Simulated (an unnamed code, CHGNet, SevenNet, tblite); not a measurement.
## How well does each level of theory give the elastic constant C12 of wurtzite AlN?

Reference value: 148 GPa (measured, temperature not stated, no zero-point or thermal correction; as tabulated in Oses et al. (2018), arXiv:1811.08464).

```tsv
level (code)	value (GPa)	cell (Å³/atom)
GFN1-xTB (tblite)	69.3	12.96
CHGNet 0.3.0 (CHGNet)	___	10.63
SevenNet-l3i5 (SevenNet)	139	10.63
LDA (unnamed code)	144	10.21
PBE (unnamed code)	127	10.65
PBEsol (unnamed code)	___	10.46
r²SCAN (unnamed code)	138	10.40
```

### Question
What belongs in the gaps?

### Answer

- CHGNet 0.3.0 (CHGNet), value (GPa): 184
- PBEsol (unnamed code), value (GPa): 136

Differences against the reference: GFN1-xTB -53 %, CHGNet 0.3.0 +24 %, SevenNet-l3i5 -6.1 %, LDA -2.7 %, PBE -14.2 %, PBEsol -8.1 %, r²SCAN -6.8 %.

The reference's temperature isn't stated, so close values are not ranked against it. Off by more than 25 % (a bound picked here): GFN1-xTB (-53 %).

The reference has no zero-point or thermal correction, while the calculations are for a static lattice, so the differences are not the levels' errors alone.  GFN1-xTB: the method was fitted mainly to molecules. GFN1-xTB: the run uses a supercell at the zone centre in place of a k mesh. Each level is taken at its own relaxed cell. Cutoffs differ between the levels. The unnamed code's density-functional and Hartree–Fock values are scalar-relativistic unless marked +SOC, with PAW data made under PBE.

Machine-learned potentials (CHGNet 0.3.0, SevenNet-l3i5) are trained on DFT data, which may include these solids.

Differences are worked out from the printed values.
